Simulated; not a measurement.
**SiH3O (doublet): r2SCAN0, BHLYP over a scan of the distance Si1–O2, cc-pVDZ**

How well do these functionals follow the top wave-function level for SiH3O (doublet) over a scan of the distance Si1–O2?

The runs use an electronic-structure code, Gaussian basis; cc-pVDZ, all electrons in the functionals.

Plan: r2SCAN0, BHLYP, at 1.341 Å; 1.507 Å; 1.657 Å; 1.792 Å; 2.071 Å; 2.254 Å; 2.695 Å; 3.000 Å; 3.710 Å; 4.466 Å; 5.526 Å.

26 further runs of the same task are left out: 1 for a mislabelled method, 1 for a known fault of the program, 20 that didn't finish, 4 set aside as unsound or not needed.

## (1) The system

The geometry derives from a PBE0/def2-TZVP stationary point (not a proven minimum). One bond is set to the value named and the two fragments are kept rigid.

5 atoms, charge 0, spin multiplicity 2.

Atoms are counted from 1 here; the program's logs count them from 0.

Bond lengths: Si1–O2 1.657 Å, Si1–H3 1.493 Å, Si1–H4 1.485 Å, Si1–H5 1.485 Å. Angles: O2–Si1–H3 100.6°, O2–Si1–H4 112.5°, O2–Si1–H5 112.5°, H3–Si1–H4 110.4°, H3–Si1–H5 110.4°, H4–Si1–H5 110.2°.

No dispersion term is added.

The geometry shown and the zero of energy belong to the point 1.657 Å. The yardstick, UCCSDT(Q), and other wave-function levels (R restricted, U unrestricted, valence and pair active spaces) come from earlier runs.

## (2) r2SCAN0, 1.341 Å

in.yaml reads:

```yaml
crystal:
  periodic: [false, false, false]
  atoms:
    - {symbol: Si, position_ang: [0.002367, 0.000000, 0.425322]}
    - {symbol: O, position_ang: [-0.018685, 0.000001, -0.915512]}
    - {symbol: H, position_ang: [1.474576, -0.000114, 0.675728]}
    - {symbol: H, position_ang: [-0.621874, 1.217950, 1.002618]}
    - {symbol: H, position_ang: [-0.622062, -1.217854, 1.002618]}
basis:
  gaussian: {orbitals: cc-pVDZ}
magnetization: {spin_polarized: true, initial_magnetization: 1}
hamiltonian: {xc: {name: r2SCAN0}}
```

The run is started by

```sh
$ dft run in.yaml --threads 1 --pin off --events-out ev --progress --plain --max-ram 2393MiB
```

The program printed:

```text
Functional definition: r2SCAN0
  name "r2SCAN0"
  cite "Bursch, Neugebauer, Ehlert & Grimme, J. Chem. Phys. 156, 134105 (2022) doi:10.1063/5.0086040"
  cite "Furness, Kaplan, Ning, Perdew & Sun, J. Phys. Chem. Lett. 11, 8208 (2020) doi:10.1021/acs.jpclett.0c02405"
  cite "Furness, Kaplan, Ning, Perdew & Sun, J. Phys. Chem. Lett. 11, 9248 (2020) doi:10.1021/acs.jpclett.0c03077"
  parent r2scan
  parameter a = 0.25
  parameter k0 = 0.174
  parameter k1 = 0.065
  parameter a1 = 4.9479
  exchange = (1 - a)*r2scan_x(k0 = k0, k1 = k1, a1 = a1) + a*exact_x
  correlation = r2scan_c
441 factors; integrals over basis functions are off by at most 9.3e-4 eV
mean field evaluation 1: about -9959.4457 eV, gradient 4.0e1 eV
mean field evaluation 2: about -9940.2013 eV, gradient 7.8e1 eV
mean field evaluation 4: about -9966.2692 eV, gradient 3.0e0 eV
mean field evaluation 8: about -9966.4093 eV, gradient 1.9e-1 eV
mean field evaluation 16: about -9966.4097 eV, gradient 1.6e-3 eV
mean field evaluation 32: about -9966.3866 eV, gradient 1.7e0 eV
mean field -9966.40972434 eV, -366.2588018943 hartree, gradient 5.4e-6 eV, S^2 0.762770; 1 other end points of the search recorded, 0 dependent functions left out
reference -9966.40973132 eV, -366.2588021507 hartree; 13, 12 occupied and 34, 35 virtual orbitals, 441 factors
Total energy: -9966.40973132 eV, -366.2588021507 hartree
```

Wall time 4.5 s (1 thread of Arm Neoverse V1, shared host).

From the report: ⟨S²⟩ of the determinant 0.763 (pure doublet: 0.75).

## (3) r2SCAN0, 1.507 Å

in.yaml reads:

```yaml
crystal:
  periodic: [false, false, false]
  atoms:
    - {symbol: Si, position_ang: [0.003252, 0.000000, 0.481694]}
    - {symbol: O, position_ang: [-0.020406, 0.000002, -1.025121]}
    - {symbol: H, position_ang: [1.475461, -0.000114, 0.732100]}
    - {symbol: H, position_ang: [-0.620989, 1.217950, 1.058990]}
    - {symbol: H, position_ang: [-0.621177, -1.217854, 1.058990]}
basis:
  gaussian: {orbitals: cc-pVDZ}
magnetization: {spin_polarized: true, initial_magnetization: 1}
hamiltonian: {xc: {name: r2SCAN0}}
```

The command is unchanged.

The program printed (excerpt; [...] marks lines left out):

```text
Functional definition: r2SCAN0
  name "r2SCAN0"
  cite "Bursch, Neugebauer, Ehlert & Grimme, J. Chem. Phys. 156, 134105 (2022) doi:10.1063/5.0086040"
  cite "Furness, Kaplan, Ning, Perdew & Sun, J. Phys. Chem. Lett. 11, 8208 (2020) doi:10.1021/acs.jpclett.0c02405"
  cite "Furness, Kaplan, Ning, Perdew & Sun, J. Phys. Chem. Lett. 11, 9248 (2020) doi:10.1021/acs.jpclett.0c03077"
  parent r2scan
[...]
438 factors; integrals over basis functions are off by at most 1.0e-3 eV
[...]
mean field -9968.91862655 eV, -366.3510023499 hartree, gradient 3.3e-6 eV, S^2 0.758685; 1 other end points of the search recorded, 0 dependent functions left out
reference -9968.91863349 eV, -366.3510026052 hartree; 13, 12 occupied and 34, 35 virtual orbitals, 438 factors
Total energy: -9968.91863349 eV, -366.3510026052 hartree
```

Wall time 4.7 s (1 thread of Arm Neoverse V1, shared host).

From the report: ⟨S²⟩ of the determinant 0.759 (pure doublet: 0.75).

## (4) r2SCAN0, 1.657 Å

in.yaml reads:

```yaml
crystal:
  periodic: [false, false, false]
  atoms:
    - {symbol: Si, position_ang: [0.004053, 0.000000, 0.532729]}
    - {symbol: O, position_ang: [-0.021964, 0.000002, -1.124355]}
    - {symbol: H, position_ang: [1.476262, -0.000114, 0.783135]}
    - {symbol: H, position_ang: [-0.620188, 1.217950, 1.110025]}
    - {symbol: H, position_ang: [-0.620376, -1.217854, 1.110025]}
basis:
  gaussian: {orbitals: cc-pVDZ}
magnetization: {spin_polarized: true, initial_magnetization: 1}
hamiltonian: {xc: {name: r2SCAN0}}
```

Launched as before.

The program printed (excerpt; [...] marks lines left out):

```text
Functional definition: r2SCAN0
  name "r2SCAN0"
  cite "Bursch, Neugebauer, Ehlert & Grimme, J. Chem. Phys. 156, 134105 (2022) doi:10.1063/5.0086040"
  cite "Furness, Kaplan, Ning, Perdew & Sun, J. Phys. Chem. Lett. 11, 8208 (2020) doi:10.1021/acs.jpclett.0c02405"
  cite "Furness, Kaplan, Ning, Perdew & Sun, J. Phys. Chem. Lett. 11, 9248 (2020) doi:10.1021/acs.jpclett.0c03077"
  parent r2scan
[...]
439 factors; integrals over basis functions are off by at most 1.1e-3 eV
[...]
mean field -9969.54546086 eV, -366.3740380859 hartree, gradient 4.0e-6 eV, S^2 0.755858; 1 other end points of the search recorded, 0 dependent functions left out
reference -9969.54546780 eV, -366.3740383410 hartree; 13, 12 occupied and 34, 35 virtual orbitals, 439 factors
Total energy: -9969.54546780 eV, -366.3740383410 hartree
```

Run time: 5 s. Hardware: 1 thread of Arm Neoverse V1, shared host.

From the report: ⟨S²⟩ of the determinant 0.756 (pure doublet: 0.75).

## (5) r2SCAN0, 1.792 Å

in.yaml reads:

```yaml
crystal:
  periodic: [false, false, false]
  atoms:
    - {symbol: Si, position_ang: [0.004771, 0.000000, 0.578475]}
    - {symbol: O, position_ang: [-0.023360, 0.000002, -1.213304]}
    - {symbol: H, position_ang: [1.476980, -0.000114, 0.828881]}
    - {symbol: H, position_ang: [-0.619470, 1.217950, 1.155771]}
    - {symbol: H, position_ang: [-0.619658, -1.217854, 1.155771]}
basis:
  gaussian: {orbitals: cc-pVDZ}
magnetization: {spin_polarized: true, initial_magnetization: 1}
hamiltonian: {xc: {name: r2SCAN0}}
```

The command is unchanged.

The program printed (excerpt; [...] marks lines left out):

```text
Functional definition: r2SCAN0
  name "r2SCAN0"
  cite "Bursch, Neugebauer, Ehlert & Grimme, J. Chem. Phys. 156, 134105 (2022) doi:10.1063/5.0086040"
  cite "Furness, Kaplan, Ning, Perdew & Sun, J. Phys. Chem. Lett. 11, 8208 (2020) doi:10.1021/acs.jpclett.0c02405"
  cite "Furness, Kaplan, Ning, Perdew & Sun, J. Phys. Chem. Lett. 11, 9248 (2020) doi:10.1021/acs.jpclett.0c03077"
  parent r2scan
[...]
440 factors; integrals over basis functions are off by at most 1.1e-3 eV
[...]
mean field -9969.46986765 eV, -366.3712600869 hartree, gradient 7.1e-6 eV, S^2 0.755107; 1 other end points of the search recorded, 0 dependent functions left out
reference -9969.46987459 eV, -366.3712603416 hartree; 13, 12 occupied and 34, 35 virtual orbitals, 440 factors
Total energy: -9969.46987459 eV, -366.3712603416 hartree
```

Wall time 7.5 s (1 thread of Arm Neoverse V1, shared host).

From the report: ⟨S²⟩ of the determinant 0.755 (pure doublet: 0.75).

From 1.657 Å: +0.076 eV.

## (6) r2SCAN0, 2.071 Å

in.yaml reads:

```yaml
crystal:
  periodic: [false, false, false]
  atoms:
    - {symbol: Si, position_ang: [0.006259, 0.000000, 0.673220]}
    - {symbol: O, position_ang: [-0.026253, 0.000002, -1.397525]}
    - {symbol: H, position_ang: [1.478468, -0.000114, 0.923626]}
    - {symbol: H, position_ang: [-0.617982, 1.217950, 1.250516]}
    - {symbol: H, position_ang: [-0.618170, -1.217854, 1.250516]}
basis:
  gaussian: {orbitals: cc-pVDZ}
magnetization: {spin_polarized: true, initial_magnetization: 1}
hamiltonian: {xc: {name: r2SCAN0}}
```

Same command.

The program printed (excerpt; [...] marks lines left out):

```text
Functional definition: r2SCAN0
  name "r2SCAN0"
  cite "Bursch, Neugebauer, Ehlert & Grimme, J. Chem. Phys. 156, 134105 (2022) doi:10.1063/5.0086040"
  cite "Furness, Kaplan, Ning, Perdew & Sun, J. Phys. Chem. Lett. 11, 8208 (2020) doi:10.1021/acs.jpclett.0c02405"
  cite "Furness, Kaplan, Ning, Perdew & Sun, J. Phys. Chem. Lett. 11, 9248 (2020) doi:10.1021/acs.jpclett.0c03077"
  parent r2scan
[...]
440 factors; integrals over basis functions are off by at most 1.2e-3 eV
[...]
mean field -9968.54113150 eV, -366.3371296627 hartree, gradient 4.9e-6 eV, S^2 0.759924; 1 other end points of the search recorded, 0 dependent functions left out
reference -9968.54113843 eV, -366.3371299173 hartree; 13, 12 occupied and 34, 35 virtual orbitals, 440 factors
Total energy: -9968.54113843 eV, -366.3371299173 hartree
```

Run time: 7.5 s. Hardware: 1 thread of Arm Neoverse V1, shared host.

From the report: ⟨S²⟩ of the determinant 0.760 (pure doublet: 0.75).

From 1.657 Å: +1.004 eV.

## (7) r2SCAN0, 2.254 Å

in.yaml reads:

```yaml
crystal:
  periodic: [false, false, false]
  atoms:
    - {symbol: Si, position_ang: [0.007235, -0.000001, 0.735364]}
    - {symbol: O, position_ang: [-0.028150, 0.000002, -1.518358]}
    - {symbol: H, position_ang: [1.479444, -0.000114, 0.985770]}
    - {symbol: H, position_ang: [-0.617006, 1.217950, 1.312660]}
    - {symbol: H, position_ang: [-0.617194, -1.217854, 1.312660]}
basis:
  gaussian: {orbitals: cc-pVDZ}
magnetization: {spin_polarized: true, initial_magnetization: 1}
hamiltonian: {xc: {name: r2SCAN0}}
```

Same command.

The program printed (excerpt; [...] marks lines left out):

```text
Functional definition: r2SCAN0
  name "r2SCAN0"
  cite "Bursch, Neugebauer, Ehlert & Grimme, J. Chem. Phys. 156, 134105 (2022) doi:10.1063/5.0086040"
  cite "Furness, Kaplan, Ning, Perdew & Sun, J. Phys. Chem. Lett. 11, 8208 (2020) doi:10.1021/acs.jpclett.0c02405"
  cite "Furness, Kaplan, Ning, Perdew & Sun, J. Phys. Chem. Lett. 11, 9248 (2020) doi:10.1021/acs.jpclett.0c03077"
  parent r2scan
[...]
440 factors; integrals over basis functions are off by at most 1.2e-3 eV
[...]
mean field -9967.77806302 eV, -366.3090874135 hartree, gradient 6.3e-6 eV, S^2 0.782384; 1 other end points of the search recorded, 0 dependent functions left out
reference -9967.77807002 eV, -366.3090876704 hartree; 13, 12 occupied and 34, 35 virtual orbitals, 440 factors
Total energy: -9967.77807002 eV, -366.3090876704 hartree
```

Wall time 7 s (1 thread of Arm Neoverse V1, shared host).

From the report: ⟨S²⟩ of the determinant 0.782 (pure doublet: 0.75).

From 1.657 Å: +1.767 eV.

## (8) r2SCAN0, 2.695 Å

in.yaml reads:

```yaml
crystal:
  periodic: [false, false, false]
  atoms:
    - {symbol: Si, position_ang: [0.009586, -0.000001, 0.885121]}
    - {symbol: O, position_ang: [-0.032722, 0.000003, -1.809547]}
    - {symbol: H, position_ang: [1.481795, -0.000114, 1.135527]}
    - {symbol: H, position_ang: [-0.614655, 1.217949, 1.462417]}
    - {symbol: H, position_ang: [-0.614843, -1.217855, 1.462417]}
basis:
  gaussian: {orbitals: cc-pVDZ}
magnetization: {spin_polarized: true, initial_magnetization: 1}
hamiltonian: {xc: {name: r2SCAN0}}
```

Same command.

The program printed (excerpt; [...] marks lines left out):

```text
Functional definition: r2SCAN0
  name "r2SCAN0"
  cite "Bursch, Neugebauer, Ehlert & Grimme, J. Chem. Phys. 156, 134105 (2022) doi:10.1063/5.0086040"
  cite "Furness, Kaplan, Ning, Perdew & Sun, J. Phys. Chem. Lett. 11, 8208 (2020) doi:10.1021/acs.jpclett.0c02405"
  cite "Furness, Kaplan, Ning, Perdew & Sun, J. Phys. Chem. Lett. 11, 9248 (2020) doi:10.1021/acs.jpclett.0c03077"
  parent r2scan
[...]
440 factors; integrals over basis functions are off by at most 1.2e-3 eV
[...]
mean field -9966.38452909 eV, -366.2578759861 hartree, gradient 3.7e-6 eV, S^2 1.220955; 3 other end points of the search recorded, 0 dependent functions left out
reference -9966.38453623 eV, -366.2578762482 hartree; 13, 12 occupied and 34, 35 virtual orbitals, 440 factors
Total energy: -9966.38453623 eV, -366.2578762482 hartree
```

It took 11 s on 1 thread of Arm Neoverse V1, shared host.

From the report: ⟨S²⟩ of the determinant 1.221 (pure doublet: 0.75).

From 1.657 Å: +3.161 eV.

## (9) r2SCAN0, 3.000 Å

in.yaml reads:

```yaml
crystal:
  periodic: [false, false, false]
  atoms:
    - {symbol: Si, position_ang: [0.011212, -0.000001, 0.988694]}
    - {symbol: O, position_ang: [-0.035884, 0.000003, -2.010936]}
    - {symbol: H, position_ang: [1.483421, -0.000114, 1.239100]}
    - {symbol: H, position_ang: [-0.613029, 1.217949, 1.565990]}
    - {symbol: H, position_ang: [-0.613217, -1.217855, 1.565990]}
basis:
  gaussian: {orbitals: cc-pVDZ}
magnetization: {spin_polarized: true, initial_magnetization: 1}
hamiltonian: {xc: {name: r2SCAN0}}
```

Launched as before.

The program printed (excerpt; [...] marks lines left out):

```text
Functional definition: r2SCAN0
  name "r2SCAN0"
  cite "Bursch, Neugebauer, Ehlert & Grimme, J. Chem. Phys. 156, 134105 (2022) doi:10.1063/5.0086040"
  cite "Furness, Kaplan, Ning, Perdew & Sun, J. Phys. Chem. Lett. 11, 8208 (2020) doi:10.1021/acs.jpclett.0c02405"
  cite "Furness, Kaplan, Ning, Perdew & Sun, J. Phys. Chem. Lett. 11, 9248 (2020) doi:10.1021/acs.jpclett.0c03077"
  parent r2scan
[...]
442 factors; integrals over basis functions are off by at most 1.2e-3 eV
[...]
mean field -9965.93111989 eV, -366.2412135053 hartree, gradient 9.8e-6 eV, S^2 1.478473; 4 other end points of the search recorded, 0 dependent functions left out
reference -9965.93112695 eV, -366.2412137645 hartree; 13, 12 occupied and 34, 35 virtual orbitals, 442 factors
Total energy: -9965.93112695 eV, -366.2412137645 hartree
```

Run time: 17 s. Hardware: 1 thread of Arm Neoverse V1, shared host.

From the report: ⟨S²⟩ of the determinant 1.478 (pure doublet: 0.75). The determinant is far from a pure spin state, so its energy mixes those of several spin states (harmless only where they are near-degenerate, as at dissociation).

From 1.657 Å: +3.614 eV.

## (10) r2SCAN0, 3.710 Å

in.yaml reads:

```yaml
crystal:
  periodic: [false, false, false]
  atoms:
    - {symbol: Si, position_ang: [0.014998, -0.000001, 1.229800]}
    - {symbol: O, position_ang: [-0.043244, 0.000003, -2.479743]}
    - {symbol: H, position_ang: [1.487207, -0.000115, 1.480206]}
    - {symbol: H, position_ang: [-0.609243, 1.217949, 1.807096]}
    - {symbol: H, position_ang: [-0.609431, -1.217855, 1.807096]}
basis:
  gaussian: {orbitals: cc-pVDZ}
magnetization: {spin_polarized: true, initial_magnetization: 1}
hamiltonian: {xc: {name: r2SCAN0}}
```

The command is unchanged.

The program printed (excerpt; [...] marks lines left out):

```text
Functional definition: r2SCAN0
  name "r2SCAN0"
  cite "Bursch, Neugebauer, Ehlert & Grimme, J. Chem. Phys. 156, 134105 (2022) doi:10.1063/5.0086040"
  cite "Furness, Kaplan, Ning, Perdew & Sun, J. Phys. Chem. Lett. 11, 8208 (2020) doi:10.1021/acs.jpclett.0c02405"
  cite "Furness, Kaplan, Ning, Perdew & Sun, J. Phys. Chem. Lett. 11, 9248 (2020) doi:10.1021/acs.jpclett.0c03077"
  parent r2scan
[...]
441 factors; integrals over basis functions are off by at most 1.2e-3 eV
[...]
mean field -9965.55039044 eV, -366.2272219562 hartree, gradient 2.9e-6 eV, S^2 1.707198; 4 other end points of the search recorded, 0 dependent functions left out
reference -9965.55039807 eV, -366.2272222364 hartree; 13, 12 occupied and 34, 35 virtual orbitals, 441 factors
Total energy: -9965.55039807 eV, -366.2272222364 hartree
```

Wall time 18 s (1 thread of Arm Neoverse V1, shared host).

From the report: ⟨S²⟩ of the determinant 1.707 (pure doublet: 0.75). The determinant is far from a pure spin state, so its energy mixes those of several spin states (harmless only where they are near-degenerate, as at dissociation).

From 1.657 Å: +3.995 eV.

## (11) r2SCAN0, 4.466 Å

in.yaml reads:

```yaml
crystal:
  periodic: [false, false, false]
  atoms:
    - {symbol: Si, position_ang: [0.019028, -0.000001, 1.486527]}
    - {symbol: O, position_ang: [-0.051081, 0.000004, -2.978923]}
    - {symbol: H, position_ang: [1.491237, -0.000115, 1.736933]}
    - {symbol: H, position_ang: [-0.605213, 1.217949, 2.063823]}
    - {symbol: H, position_ang: [-0.605401, -1.217855, 2.063823]}
basis:
  gaussian: {orbitals: cc-pVDZ}
magnetization: {spin_polarized: true, initial_magnetization: 1}
hamiltonian: {xc: {name: r2SCAN0}}
```

Same command.

The program printed (excerpt; [...] marks lines left out):

```text
Functional definition: r2SCAN0
  name "r2SCAN0"
  cite "Bursch, Neugebauer, Ehlert & Grimme, J. Chem. Phys. 156, 134105 (2022) doi:10.1063/5.0086040"
  cite "Furness, Kaplan, Ning, Perdew & Sun, J. Phys. Chem. Lett. 11, 8208 (2020) doi:10.1021/acs.jpclett.0c02405"
  cite "Furness, Kaplan, Ning, Perdew & Sun, J. Phys. Chem. Lett. 11, 9248 (2020) doi:10.1021/acs.jpclett.0c03077"
  parent r2scan
[...]
439 factors; integrals over basis functions are off by at most 1.2e-3 eV
[...]
mean field -9965.46965833 eV, -366.2242551058 hartree, gradient 5.7e-6 eV, S^2 1.750949; 4 other end points of the search recorded, 0 dependent functions left out
reference -9965.46966594 eV, -366.2242553852 hartree; 13, 12 occupied and 34, 35 virtual orbitals, 439 factors
Total energy: -9965.46966594 eV, -366.2242553852 hartree
```

It took 33 s on 1 thread of Arm Neoverse V1, shared host.

From the report: ⟨S²⟩ of the determinant 1.751 (pure doublet: 0.75). The determinant is far from a pure spin state, so its energy mixes those of several spin states (harmless only where they are near-degenerate, as at dissociation).

From 1.657 Å: +4.076 eV.

## (12) r2SCAN0, 5.526 Å

in.yaml reads:

```yaml
crystal:
  periodic: [false, false, false]
  atoms:
    - {symbol: Si, position_ang: [0.024680, -0.000002, 1.846487]}
    - {symbol: O, position_ang: [-0.062070, 0.000005, -3.678832]}
    - {symbol: H, position_ang: [1.496889, -0.000116, 2.096893]}
    - {symbol: H, position_ang: [-0.599561, 1.217948, 2.423783]}
    - {symbol: H, position_ang: [-0.599749, -1.217856, 2.423783]}
basis:
  gaussian: {orbitals: cc-pVDZ}
magnetization: {spin_polarized: true, initial_magnetization: 1}
hamiltonian: {xc: {name: r2SCAN0}}
```

The command is unchanged.

The program printed (excerpt; [...] marks lines left out):

```text
Functional definition: r2SCAN0
  name "r2SCAN0"
  cite "Bursch, Neugebauer, Ehlert & Grimme, J. Chem. Phys. 156, 134105 (2022) doi:10.1063/5.0086040"
  cite "Furness, Kaplan, Ning, Perdew & Sun, J. Phys. Chem. Lett. 11, 8208 (2020) doi:10.1021/acs.jpclett.0c02405"
  cite "Furness, Kaplan, Ning, Perdew & Sun, J. Phys. Chem. Lett. 11, 9248 (2020) doi:10.1021/acs.jpclett.0c03077"
  parent r2scan
[...]
438 factors; integrals over basis functions are off by at most 1.2e-3 eV
[...]
mean field -9965.45544696 eV, -366.2237328476 hartree, gradient 2.9e-6 eV, S^2 1.756618; 4 other end points of the search recorded, 0 dependent functions left out
reference -9965.45545486 eV, -366.2237331378 hartree; 13, 12 occupied and 34, 35 virtual orbitals, 438 factors
Total energy: -9965.45545486 eV, -366.2237331378 hartree
```

It took 41 s on 1 thread of Arm Neoverse V1, shared host.

From the report: ⟨S²⟩ of the determinant 1.757 (pure doublet: 0.75). The determinant is far from a pure spin state, so its energy mixes those of several spin states (harmless only where they are near-degenerate, as at dissociation).

From 1.657 Å: +4.090 eV.

## (13) BHLYP, 1.341 Å

in.yaml reads:

```yaml
crystal:
  periodic: [false, false, false]
  atoms:
    - {symbol: Si, position_ang: [0.002367, 0.000000, 0.425322]}
    - {symbol: O, position_ang: [-0.018685, 0.000001, -0.915512]}
    - {symbol: H, position_ang: [1.474576, -0.000114, 0.675728]}
    - {symbol: H, position_ang: [-0.621874, 1.217950, 1.002618]}
    - {symbol: H, position_ang: [-0.622062, -1.217854, 1.002618]}
basis:
  gaussian: {orbitals: cc-pVDZ}
magnetization: {spin_polarized: true, initial_magnetization: 1}
hamiltonian: {xc: {name: BHLYP}}
```

The command is unchanged.

The program printed:

```text
Functional definition: BHLYP
  name "BHLYP"
  cite "Becke, J. Chem. Phys. 98, 1372 (1993) doi:10.1063/1.464304"
  cite "Becke, Phys. Rev. A 38, 3098 (1988) doi:10.1103/PhysRevA.38.3098"
  cite "Lee, Yang & Parr, Phys. Rev. B 37, 785 (1988) doi:10.1103/PhysRevB.37.785"
  parameter a = 0.5
  exchange = (1 - a)*b88_x + a*exact_x
  correlation = lyp_c
441 factors; integrals over basis functions are off by at most 9.3e-4 eV
mean field evaluation 1: about -9961.0405 eV, gradient 3.9e1 eV
mean field evaluation 2: about -9952.7811 eV, gradient 6.1e1 eV
mean field evaluation 4: about -9967.5413 eV, gradient 2.2e0 eV
mean field evaluation 8: about -9967.6105 eV, gradient 8.4e-2 eV
mean field evaluation 16: about -9967.6106 eV, gradient 3.7e-5 eV
mean field -9967.61060722 eV, -366.3029335262 hartree, gradient 1.0e-5 eV, S^2 0.762051; 1 other end points of the search recorded, 0 dependent functions left out
reference -9967.61074155 eV, -366.3029384627 hartree; 13, 12 occupied and 34, 35 virtual orbitals, 441 factors
Total energy: -9967.61074155 eV, -366.3029384627 hartree
```

Wall time 1.8 s (1 thread of Arm Neoverse V1, shared host).

From the report: ⟨S²⟩ of the determinant 0.762 (pure doublet: 0.75).

(Part 1 of 2 ends here.)
